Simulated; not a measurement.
Zinc-blende CuCl, treated with r²SCAN+rVV10 (plane waves, PAW).

Numerical settings: plane-wave cutoff 560 eV, 12×12×12 k mesh, Fermi–Dirac smearing 0.01 eV, no spin polarisation, scalar-relativistic PAW data made under PBE.

The volume scan:

```
V (Å³/atom)  E − E_lowest (meV/atom)  P (GPa)
-----------  -----------------------  -------
17.727                         14.69     4.42
18.104                          6.27     2.77
18.481                          1.51     1.30
18.858                          0.00     0.01
19.236                          1.36    -1.14
19.613                          5.28    -2.16
19.990                         11.45    -3.06
```

Q: Fit the third-order Birch–Murnaghan equation and give B0 and B′.

A: V0 = 18.861 Å³/atom, B0 = 61.0 GPa, B′ = 5.0 (fit to the energies at full precision).

Measured, for comparison: bulk modulus 38.1 GPa (temperature not stated, no zero-point or thermal correction; as tabulated in Gopakumar et al. (2017), arXiv:1612.07068); equilibrium volume per atom 19.79 Å³/atom (low temperature, extrapolated to low temperature; as tabulated in arXiv:1206.3780). Computed (rounded) less measured: bulk modulus +60 %, equilibrium volume per atom -4.7 %.

The program is a code for electronic structure.
